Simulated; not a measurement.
According to plane-wave PAW PBEsol, Hf in the hcp (Mg type) structure (P6_3/mmc) relaxes to a = 3.161 Å, c = 4.996 Å. Hf has 12 nearest neighbours from 3.09 Å (anticuboctahedral).

Electronic character: metallic (no gap).

Measured, for comparison: V (Å³/atom) 22.30 [static lattice; 0 K; as given in K. Lejaeghere, V. Van Speybroeck, G. Van Oost et al., Critical reviews in solid state and materials sciences (2013), arXiv:1204.2733] against 21.61. The calculation is for a static lattice.

The PBEsol relaxation kept the symmetry of its start. No spin polarisation was allowed. Axis ratios of metals converge slowly with the k-mesh, so a and c are less sure than the volume. Spin–orbit coupling is left out wherever it is not named.

Potentials: the later of the program's two PAW sets.
